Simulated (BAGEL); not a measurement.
# C3H7Cl (2-chloropropane): HF/6-31G(d) (density fitting with cc-pvqz-jkfit, spherical functions)

What is the energy change on altering one bond length of C3H7Cl (2-chloropropane) at HF/6-31G* (density fitting with cc-pvqz-jkfit, spherical functions)? 

The results are computed with BAGEL 1.2.2.

**Measured values to compare with.**

NIST CCCBDB quotes, for the gas: dipole moment 2.17 D.

How close the calculation comes is told below.

## (1) The molecule

C3H7Cl: 11 atoms, total charge 0, spin state singlet. SMILES: `CC(C)Cl`. The coordinates come from a PBE0-D4/def2-TZVP relaxation.

Bond lengths: C1–C2 1.510 Å, C2–C3 1.510 Å, C2–Cl4 1.804 Å, C1–H5 1.090 Å, C1–H6 1.092 Å, C1–H7 1.094 Å, C2–H8 1.091 Å, C3–H9 1.094 Å, C3–H10 1.092 Å, C3–H11 1.090 Å. Some angles: C1–C2–C3 113.3°, C1–C2–Cl4 109.2°, C3–C2–Cl4 109.2°, C1–C2–H8 110.2°, C3–C2–H8 110.2°, Cl4–C2–H8 104.2°, C2–C1–H5 111.3°, C2–C1–H6 110.6°, C2–C1–H7 109.6°, C2–C3–H9 109.6°.

## (2) A single-point energy at HF/6-31G(d) (density fitting with cc-pvqz-jkfit, spherical functions)

The input, input.json:

```json
{ "bagel" : [

{
  "title" : "molecule",
  "basis" : "6-31gs.json",
  "df_basis" : "cc-pvqz-jkfit",
  "angstrom" : true,
  "geometry" : [
    { "atom" : "C", "xyz" : [      -0.494030,       0.970550,      -0.693980 ] },
    { "atom" : "C", "xyz" : [      -0.015960,      -0.424850,      -0.369000 ] },
    { "atom" : "C", "xyz" : [       0.644880,      -0.530530,       0.985040 ] },
    { "atom" : "Cl", "xyz" : [      -1.413890,      -1.562940,      -0.438200 ] },
    { "atom" : "H", "xyz" : [      -0.973170,       1.006920,      -1.672700 ] },
    { "atom" : "H", "xyz" : [      -1.210260,       1.315480,       0.054760 ] },
    { "atom" : "H", "xyz" : [       0.357330,       1.657460,      -0.698590 ] },
    { "atom" : "H", "xyz" : [       0.660070,      -0.782640,      -1.147440 ] },
    { "atom" : "H", "xyz" : [       1.520850,       0.123950,       1.017020 ] },
    { "atom" : "H", "xyz" : [      -0.044130,      -0.221820,       1.774050 ] },
    { "atom" : "H", "xyz" : [       0.968310,      -1.551590,       1.189050 ] }
  ]
},

{ "title" : "hf" },

{ "title" : "print", "file" : "orbitals.molden", "orbitals" : true }

]}
```

The basis set 6-31G* is read from a file made from the Basis Set Exchange's data (not shown).

Started as:

```
BAGEL_NUM_THREADS=1 BAGEL input.json > input.out
```

Log:

```text
* using 1 threads per process

  ===============================================================
  ===============================================================

  *** Geometry ***

  { "atom" : "C", "xyz" : [     -0.933581,      1.834074,     -1.311432 ] },
  { "atom" : "C", "xyz" : [     -0.030160,     -0.802850,     -0.697309 ] },
  { "atom" : "C", "xyz" : [      1.218647,     -1.002556,      1.861456 ] },
  { "atom" : "Cl", "xyz" : [     -2.671865,     -2.953529,     -0.828078 ] },
  { "atom" : "H", "xyz" : [     -1.839025,      1.902803,     -3.160945 ] },
  { "atom" : "H", "xyz" : [     -2.287060,      2.485897,      0.103481 ] },
  { "atom" : "H", "xyz" : [      0.675256,      3.132145,     -1.320144 ] },
  { "atom" : "H", "xyz" : [      1.247352,     -1.478975,     -2.168347 ] },
  { "atom" : "H", "xyz" : [      2.873990,      0.234232,      1.921889 ] },
  { "atom" : "H", "xyz" : [     -0.083394,     -0.419179,      3.352469 ] },
  { "atom" : "H", "xyz" : [      1.829841,     -2.932080,      2.246979 ] },

  Number of auxiliary basis functions:      823

  Since a DF basis is specified, we compute 2- and 3-index integrals:
    o Being stored without compression. Storage requirement is 0.036 GB

  Number of basis functions:       74
  Number of electrons      :       42

    * METHOD: MOLECULE                             0.75

  *** RHF ***

  === Nuclear Repulsion ===
   166.6898408996

      * DIIS with orbital gradients will be used.

  === RHF iteration (6-31gs.json) ===
      0       -577.07255461          0.01350571           0.14
      1       -577.15798648          0.00398175           0.13
      2       -577.16569366          0.00129412           0.13
      3       -577.16656906          0.00013424           0.13
      4       -577.16658530          0.00004231           0.13
      5       -577.16658745          0.00001259           0.13
      6       -577.16658763          0.00000467           0.13
      7       -577.16658766          0.00000171           0.14
      8       -577.16658766          0.00000041           0.14
      9       -577.16658766          0.00000010           0.13
     10       -577.16658766          0.00000004           0.13
     11       -577.16658766          0.00000001           0.13
     12       -577.16658766          0.00000000           0.13
    * SCF iteration converged.

    * Permanent dipole moment:
           (   -0.727757,    -0.634113,    -0.073236) a.u.

    * METHOD: HF                                   2.01

    * METHOD: PRINT                                0.01

  ===============================================================
```

It took 3 s on 1 thread of Arm Neoverse V2, shared host; peak memory 0.15 GiB.

## (3) The distorted shape at the same level

The input, job.json:

```json
{ "bagel": [

{
  "title": "molecule",
  "basis": "6-31gs.json",
  "df_basis": "cc-pvqz-jkfit",
  "angstrom": true,
  "geometry": [
    { "atom": "C", "xyz": [    0.080939,    0.926906,    0.480487 ] },
    { "atom": "C", "xyz": [    0.559009,   -0.468494,    0.805467 ] },
    { "atom": "C", "xyz": [    1.219849,   -0.574174,    2.159507 ] },
    { "atom": "Cl", "xyz": [   -0.838921,   -1.606584,    0.736267 ] },
    { "atom": "H", "xyz": [   -0.973170,    1.006920,   -1.672700 ] },
    { "atom": "H", "xyz": [   -0.635291,    1.271836,    1.229227 ] },
    { "atom": "H", "xyz": [    0.932299,    1.613816,    0.475877 ] },
    { "atom": "H", "xyz": [    1.235039,   -0.826284,    0.027027 ] },
    { "atom": "H", "xyz": [    2.095819,    0.080306,    2.191487 ] },
    { "atom": "H", "xyz": [    0.530839,   -0.265464,    2.948517 ] },
    { "atom": "H", "xyz": [    1.543279,   -1.595234,    2.363517 ] }
  ]
},
{ "title": "hf" },
{ "title": "print", "file": "orbitals.molden", "orbitals": true }

]}
```

The basis set 6-31G* is read from a file made from the Basis Set Exchange's data (not shown).

Started as:

```
BAGEL_NUM_THREADS=1 BAGEL job.json > job.out
```

Log:

```text
* using 1 threads per process

  ===============================================================
  ===============================================================

  *** Geometry ***

  { "atom" : "C", "xyz" : [      0.152953,      1.751598,      0.907989 ] },
  { "atom" : "C", "xyz" : [      1.056374,     -0.885325,      1.522112 ] },
  { "atom" : "C", "xyz" : [      2.305181,     -1.085032,      4.080877 ] },
  { "atom" : "Cl", "xyz" : [     -1.585331,     -3.036004,      1.391343 ] },
  { "atom" : "H", "xyz" : [     -1.839025,      1.902803,     -3.160945 ] },
  { "atom" : "H", "xyz" : [     -1.200526,      2.403422,      2.322902 ] },
  { "atom" : "H", "xyz" : [      1.761790,      3.049670,      0.899277 ] },
  { "atom" : "H", "xyz" : [      2.333885,     -1.561450,      0.051074 ] },
  { "atom" : "H", "xyz" : [      3.960524,      0.151756,      4.141310 ] },
  { "atom" : "H", "xyz" : [      1.003140,     -0.501654,      5.571890 ] },
  { "atom" : "H", "xyz" : [      2.916375,     -3.014555,      4.466400 ] },

  Number of auxiliary basis functions:      823

  Since a DF basis is specified, we compute 2- and 3-index integrals:
    o Being stored without compression. Storage requirement is 0.036 GB

  Number of basis functions:       74
  Number of electrons      :       42

    * METHOD: MOLECULE                             0.76

  *** RHF ***

  === Nuclear Repulsion ===
   163.3901333289

      * DIIS with orbital gradients will be used.

  === RHF iteration (6-31gs.json) ===
      0       -576.83366580          0.01383196           0.13
      1       -576.92768852          0.00678602           0.13
      2       -576.94869450          0.00248804           0.13
      3       -576.95231222          0.00065063           0.13
      4       -576.95257720          0.00015726           0.13
      5       -576.95260679          0.00004595           0.13
      6       -576.95260915          0.00001947           0.13
      7       -576.95260947          0.00000502           0.14
      8       -576.95260950          0.00000169           0.13
      9       -576.95260950          0.00000092           0.13
     10       -576.95260950          0.00000028           0.13
     11       -576.95260950          0.00000009           0.13
     12       -576.95260950          0.00000003           0.13
     13       -576.95260950          0.00000002           0.13
     14       -576.95260950          0.00000000           0.13
    * SCF iteration converged.

    * Permanent dipole moment:
           (   -1.093711,    -0.438578,    -0.841850) a.u.

    * METHOD: HF                                   2.22

    * METHOD: PRINT                                0.01

  ===============================================================
```

It took 3.3 s on 1 thread of Arm Neoverse V2, shared host; peak memory 0.15 GiB.

## (4) Outcome

At HF/6-31G* (density fitting with cc-pvqz-jkfit, spherical functions):

| quantity | value |
| --- | --- |
| first shape: total energy | -577.16659 Eh |
| first shape: dipole moment | 2.46 D |
| first shape: HOMO energy | -11.58 eV |
| first shape: LUMO energy | 5.38 eV |
| first shape: HOMO–LUMO gap | 16.96 eV |
| distorted shape: total energy | -576.95261 Eh |
| distorted shape: dipole moment | 3.68 D |
| distorted shape: HOMO energy | -8.94 eV |
| distorted shape: LUMO energy | 0.58 eV |
| distorted shape: HOMO–LUMO gap | 9.53 eV |
| energy change with the C1–H5 bond stretched from 1.090 to 2.399 Å | 5.823 eV |

In words: One bond (distorted shape) is far stretched, which a spin-restricted single reference describes badly; a broken-symmetry solution may lie lower. With the C1–H5 bond stretched from 1.090 to 2.399 Å the energy rises by 5.82 eV (134 kcal/mol). The first shape isn't relaxed at this level, so the change isn't measured from a minimum. A restricted reference can't describe the breaking bond well at this length. The measured dipole moment is 2.17 D (NIST CCCBDB); the computed value is 0.29 D (13 %) too high.
